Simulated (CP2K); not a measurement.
# B3LYP/6-31G(d) (spherical functions) run of PH3 (phosphine), part 2 of 2

CP2K 2026.2.

**3. The triplet**

Input file molecule.xyz:

```xyz
4

P      0.346000    -0.326500    -0.332800
H      0.630900    -0.034000     1.027000
H     -1.005500    -0.663000    -0.057200
H      0.028700     1.023500    -0.636900
```

Input file job.inp:

```
&GLOBAL
   PROJECT_NAME job
   RUN_TYPE ENERGY
   PRINT_LEVEL MEDIUM
&END GLOBAL
&FORCE_EVAL
   METHOD QS
   &DFT
      BASIS_SET_FILE_NAME ./6_31gs.basis
      POTENTIAL_FILE_NAME POTENTIAL
      MULTIPLICITY 3
      LSD T
      &QS
         METHOD GAPW
         EPS_DEFAULT 1.0E-10
      &END QS
      &MGRID
         CUTOFF 280
         REL_CUTOFF 50
         NGRIDS 4
      &END MGRID
      &POISSON
         PERIODIC NONE
         POISSON_SOLVER MULTIPOLE
      &END POISSON
      &SCF
         SCF_GUESS ATOMIC
         EPS_SCF 1.0E-06
         MAX_SCF 40
         &OT
            MINIMIZER CG
            PRECONDITIONER FULL_ALL
         &END OT
         &OUTER_SCF
            EPS_SCF 1.0E-06
            MAX_SCF 8
         &END OUTER_SCF
      &END SCF
      &XC
         &XC_FUNCTIONAL
            &HYB_GGA_XC_B3LYP
            &END HYB_GGA_XC_B3LYP
         &END XC_FUNCTIONAL
         &HF
            FRACTION 0.2
            &SCREENING
               EPS_SCHWARZ 1.0E-10
            &END SCREENING
            &MEMORY
               MAX_MEMORY 1050
            &END MEMORY
         &END HF
      &END XC
      &PRINT
         &MOMENTS
            PERIODIC F
            REFERENCE COM
            MAX_MOMENT 1
         &END MOMENTS
         &MO_CUBES
            NLUMO 1
            NHOMO -1
            WRITE_CUBE F
         &END MO_CUBES
         &LOWDIN ON
         &END LOWDIN
         &HIRSHFELD OFF
         &END HIRSHFELD
      &END PRINT
   &END DFT
   &SUBSYS
      &CELL
         ABC 8.6 8.7 8.7
         PERIODIC NONE
      &END CELL
      &TOPOLOGY
         COORD_FILE_NAME molecule.xyz
         COORD_FILE_FORMAT XYZ
         &CENTER_COORDINATES
         &END CENTER_COORDINATES
      &END TOPOLOGY
      &KIND P
         BASIS_SET 6-31Gs
         POTENTIAL ALL
         LEBEDEV_GRID 194
         RADIAL_GRID 100
      &END KIND
      &KIND H
         BASIS_SET 6-31Gs
         POTENTIAL ALL
         LEBEDEV_GRID 194
         RADIAL_GRID 100
      &END KIND
   &END SUBSYS
&END FORCE_EVAL
```

The run is started by

```console
$ OMP_NUM_THREADS=1 cp2k.psmp -i job.inp > job.out 2>&1
```

Log:

```text
CP2K| version string:                                       CP2K version 2026.2
 CP2K| Input file name                                                   job.inp

 GLOBAL| Basis set file name                                      ./6_31gs.basis
 GLOBAL| Potential file name                                           POTENTIAL
 GLOBAL| Coordinate file name                                       molecule.xyz
 GLOBAL| Method name                                                        CP2K
 GLOBAL| Project name                                                        job
 GLOBAL| Run type                                                         ENERGY
 GLOBAL| FFT library                                                       FFTW3
 GLOBAL| Diagonalization library                                       ScaLAPACK
 GLOBAL| Global print level                                               MEDIUM
 GLOBAL| Total number of message passing processes                             1
 GLOBAL| Number of threads for this process                                    1
 GLOBAL| CPU model name                          AMD EPYC 9R45 96-Core Processor

 CELL| Volume [angstrom^3]:                                           650.934000
 CELL| Vector a [angstrom]:       8.600     0.000     0.000   |a| =     8.600000
 CELL| Vector b [angstrom]:       0.000     8.700     0.000   |b| =     8.700000
 CELL| Vector c [angstrom]:       0.000     0.000     8.700   |c| =     8.700000
 CELL| Angle (b,c), alpha [degree]:                                    90.000000
 CELL| Angle (a,c), beta  [degree]:                                    90.000000
 CELL| Angle (a,b), gamma [degree]:                                    90.000000
 CELL| Numerically orthorhombic:                                             YES
 CELL| Periodicity                                                          NONE

 GENERATE|  Preliminary Number of Bonds generated:                             0
 GENERATE|  Achieved consistency in connectivity generation.

 PW_GRID| Information for grid number                                          1
 PW_GRID| Cutoff [a.u.]                                                     42.1
 PW_GRID| spherical cutoff:                                                   NO
 PW_GRID|   Bounds   1              0      49                Points:          50
 PW_GRID|   Bounds   2              0      49                Points:          50
 PW_GRID|   Bounds   3              0      49                Points:          50
 PW_GRID| Volume element (a.u.^3)  0.3514E-01     Volume (a.u.^3)      4392.7204
 PW_GRID| Grid span                                                    HALFSPACE

 DFT| Spin unrestricted (spin-polarized) Kohn-Sham calculation               UKS
 DFT| Multiplicity                                                             3
 DFT| Number of spin states                                                    2
 DFT| Charge                                                                   0
 DFT| Self-interaction correction (SIC)                                       NO
 DFT| Cutoffs: density                                              1.000000E-10
 DFT|          gradient                                             1.000000E-10
 DFT|          tau                                                  1.000000E-10
 DFT|          cutoff_smoothing_range                               0.000000E+00
 DFT| XC density smoothing                                                  NONE
 DFT| XC derivatives                                                          PW

 FUNCTIONAL| HYB_GGA_XC_B3LYP:
 FUNCTIONAL| {scale=1.000, spin-polarized}

[... 208 lines left out ...]
  Decoupling Energy:                                               0.0005374595
[... 6 lines left out ...]
  Decoupling Energy:                                               0.0005681968
[... 5 lines left out ...]
  Decoupling Energy:                                               0.0007227004
[... 5 lines left out ...]
  Decoupling Energy:                                               0.0001305537
[... 5 lines left out ...]
  Decoupling Energy:                                               0.0000200774
[... 5 lines left out ...]
  Decoupling Energy:                                               0.0000261637
[... 5 lines left out ...]
  Decoupling Energy:                                               0.0000288600
[... 5 lines left out ...]
  Decoupling Energy:                                               0.0000486885
[... 5 lines left out ...]
  Decoupling Energy:                                               0.0000796215
[... 5 lines left out ...]
  Decoupling Energy:                                               0.0000993843
[... 5 lines left out ...]
  Decoupling Energy:                                               0.0001033865
[... 5 lines left out ...]
  Decoupling Energy:                                               0.0001249152
[... 5 lines left out ...]
  Decoupling Energy:                                               0.0001395114
[... 5 lines left out ...]
  Decoupling Energy:                                               0.0001638483
[... 5 lines left out ...]
  Decoupling Energy:                                               0.0001702592
[... 5 lines left out ...]
  Decoupling Energy:                                               0.0001770515
[... 5 lines left out ...]
  Decoupling Energy:                                               0.0001770335
[... 5 lines left out ...]
  Decoupling Energy:                                               0.0001757345
[... 5 lines left out ...]
  Decoupling Energy:                                               0.0001745339
[... 5 lines left out ...]
  Decoupling Energy:                                               0.0001726104
[... 5 lines left out ...]
  Decoupling Energy:                                               0.0001722597
[... 5 lines left out ...]
  Decoupling Energy:                                               0.0001729609
[... 5 lines left out ...]
  Decoupling Energy:                                               0.0001735065
[... 5 lines left out ...]
  Decoupling Energy:                                               0.0001745151
[... 5 lines left out ...]
  Decoupling Energy:                                               0.0001743324
[... 5 lines left out ...]
  Decoupling Energy:                                               0.0001731370
[... 5 lines left out ...]
  Decoupling Energy:                                               0.0001725996
[... 15 lines left out ...]
  Exchange-correlation energy:                                 -6.11289895078860
[... 7 lines left out ...]
  outer SCF iter =    1 RMS gradient =   0.97E-04 energy =       -342.9111063134
[... 14 lines left out ...]
  Decoupling Energy:                                               0.0001725178
[... 5 lines left out ...]
  Decoupling Energy:                                               0.0001716267
[... 5 lines left out ...]
  Decoupling Energy:                                               0.0001796313
[... 5 lines left out ...]
  Decoupling Energy:                                               0.0001740689
[... 5 lines left out ...]
  Decoupling Energy:                                               0.0001736995
[... 5 lines left out ...]
  Decoupling Energy:                                               0.0001758010
[... 5 lines left out ...]
  Decoupling Energy:                                               0.0001750823
[... 5 lines left out ...]
  Decoupling Energy:                                               0.0001762526
[... 5 lines left out ...]
  Decoupling Energy:                                               0.0001752941
[... 5 lines left out ...]
  Decoupling Energy:                                               0.0001752688
[... 5 lines left out ...]
  Decoupling Energy:                                               0.0001753901
[... 5 lines left out ...]
  Decoupling Energy:                                               0.0001753052
[... 5 lines left out ...]
  Decoupling Energy:                                               0.0001753128
[... 5 lines left out ...]
  Decoupling Energy:                                               0.0001753302
[... 2 lines left out ...]
  *** SCF run converged in    21 steps ***

  Electronic density on regular grids:        -12.5804471041        5.4195528959
  Core density on regular grids:               18.0000000000        0.0000000000
  Hard and soft densities (Lebedev):          -22.0420010427      -16.6224481254
  Total Rho_soft + Rho1_hard - Rho1_soft      -18.0000000214
  Total charge density (r-space):              -0.0000000214
  Total Rho_soft + Rho0_soft (g-space):        -0.0000024363

  Overlap energy of the core charge distribution:               0.00000025770792
  Self energy of the core charge distribution:               -151.83916175828861
  Core Hamiltonian energy:                                   -192.05341418434176
  Hartree energy:                                              41.96697666050964
  Exchange-correlation energy:                                 -6.11304008316058
  Hartree-Fock Exchange energy:                                -4.73375937753522

  GAPW| Exc from hard and soft atomic rho1:                   -13.50588708225820
  GAPW| local Eh = 1 center integrals:                        -16.63289383079728

  Total energy:                                              -342.91117939816411

  outer SCF iter =    2 RMS gradient =   0.56E-06 energy =       -342.9111793982
  outer SCF loop converged in   2 iterations or  120 steps

  Integrated spin density:                                          2.0000000380
  Integrated absolute spin density:                                 2.0253927214
  Ideal and single determinant S**2 :                    2.000000       2.003544

 !-----------------------------------------------------------------------------!
                     Mulliken Population Analysis

 #  Atom  Element  Kind  Atomic population (alpha,beta) Net charge  Spin moment
       1     P        1         8.260612     6.757488    -0.018099     1.503124
       2     H        2         0.644156     0.384104    -0.028260     0.260053
       3     H        2         0.644048     0.383537    -0.027585     0.260511
       4     H        2         0.451184     0.474872     0.073945    -0.023688
 # Total charge and spin       10.000000     8.000000    -0.000000     2.000000

 !-----------------------------------------------------------------------------!

 LOWDIN POPULATION ANALYSIS

 #  Atom  Element  Kind  Atomic population (alpha,beta) Net charge  Spin moment
       1     P        1         8.203147     6.705673     0.091180     1.497474
       2     H        2         0.666618     0.411894    -0.078512     0.254723
       3     H        2         0.666682     0.411490    -0.078172     0.255192
       4     H        2         0.463553     0.470943     0.065504    -0.007389
 # Total charge and spin       10.000000     8.000000    -0.000000     2.000000

 ELECTRIC/MAGNETIC MOMENTS
  Reference Point [Bohr]              9.05607967      7.33585923      7.29740345
  Charges
    Electronic=    -18.00000000    Core=    18.00000000    Total=    -0.00000000
  Dipoles are based on the traditional operator.
  Dipole moment [Debye]
    X= -0.9563331E-01 Y=  0.1206460E+00 Z=  0.6846755E-01  Total=      0.1684903

  Eigenvalues of the occupied subspace spin            1
 ---------------------------------------------
     -77.11880061     -6.60155397     -4.76829677     -4.76164972
      -4.75864770     -0.68335748     -0.41042994     -0.40850489
      -0.35567615     -0.06098455
 Fermi Energy [eV] :   -1.659474

  Eigenvalues of the occupied subspace spin            2
 ---------------------------------------------
     -77.11298540     -6.59472787     -4.75765378     -4.75520148
      -4.75037658     -0.64295609     -0.39274848     -0.36735745
 Fermi Energy [eV] :   -9.996305

  Using OT eigensolver for additional unoccupied orbitals spin            1
  Lowest Eigenvalues of the unoccupied subspace spin            1
 -----------------------------------------------------
 OT| Eigensolver reached convergence in 77 iterations
      -0.00066617

  Using OT eigensolver for additional unoccupied orbitals spin            2
  Lowest Eigenvalues of the unoccupied subspace spin            2
 -----------------------------------------------------
 OT| Eigensolver reached convergence in 77 iterations
      -0.20240079

 HOMO - LUMO gap [eV] :    1.641347
 HOMO - LUMO gap [eV] :    4.488699

 ENERGY| Total FORCE_EVAL ( QS ) energy [hartree]           -342.911179398164109

 MEMORY| Estimated peak process memory [MiB]                                 570

 -------------------------------------------------------------------------------
 ----                             MULTIGRID INFO                            ----
 -------------------------------------------------------------------------------
 count for grid        1:           3615          cutoff [a.u.]          140.00
 count for grid        2:            379          cutoff [a.u.]           46.67
 count for grid        3:            111          cutoff [a.u.]           15.56
 count for grid        4:             29          cutoff [a.u.]            5.19
 total gridlevel count  :           4134

 -------------------------------------------------------------------------------
 -                                                                             -
 -                                T I M I N G                                  -
 -                                                                             -
 -------------------------------------------------------------------------------
 SUBROUTINE                       CALLS  ASD         SELF TIME        TOTAL TIME
                                MAXIMUM       AVERAGE  MAXIMUM  AVERAGE  MAXIMUM
 CP2K                                 1  1.0    0.007    0.007   83.067   83.067
 qs_energies                          1  2.0    0.000    0.000   82.943   82.943
 scf_env_do_scf                       1  3.0    0.000    0.000   82.431   82.431
 scf_env_do_scf_inner_loop          120  4.0    0.008    0.008   80.475   80.475
 qs_ks_update_qs_env                122  5.0    0.001    0.001   75.488   75.488
 rebuild_ks_matrix                  120  6.0    0.000    0.000   75.482   75.482
 qs_ks_build_kohn_sham_matrix       120  7.0    0.015    0.015   75.482   75.482
 qs_vxc_create                      120  8.0    0.002    0.002   52.298   52.298
 xc_functional_eval                1080 10.1    0.003    0.003   48.302   48.302
 libxc_lsd_eval                    1080 11.1   48.293   48.293   48.299   48.299
 xc_rho_set_and_dset_create         120 10.0    0.611    0.611   46.522   46.522
 xc_vxc_pw_create                    61  9.0    0.288    0.288   32.695   32.695
 xc_exc_calc                         59  9.0    0.078    0.078   19.600   19.600
 fft_wrap_pw1pw2                   3087 10.1    0.018    0.018   19.119   19.119
 fft_wrap_pw1pw2_140               1995 11.7    0.227    0.227   18.360   18.360
 -------------------------------------------------------------------------------

 -------------------------------------------------------------------------------
```

It took 84 s on 1 thread of AMD EPYC 9R45 (Zen 5), shared host; peak memory 0.55 GiB.

**4. Outcome**

The summary covers parts 1 to 2.

Level: B3LYP/6-31G* (spherical functions).

```
                                        quantity          value
                           singlet: total energy  -343.13789 Eh
                          singlet: dipole moment         0.98 D
                            singlet: HOMO energy       -7.50 eV
                            singlet: LUMO energy        0.91 eV
                          singlet: HOMO–LUMO gap        8.40 eV
                           triplet: total energy  -342.91118 Eh
                          triplet: dipole moment         0.17 D
     triplet: HOMO energy (highest over α and β)       -1.66 eV
                                   triplet: ⟨S²⟩          2.004
vertical energy of the triplet above the singlet       6.169 eV
```

At this shape the triplet lies 6.17 eV (595 kJ/mol) above the singlet. At B3LYP/6-31G*: Experiment gives 0.58 D for the dipole moment (NIST CCCBDB), so the computed value is 0.40 D (70 %) too high.
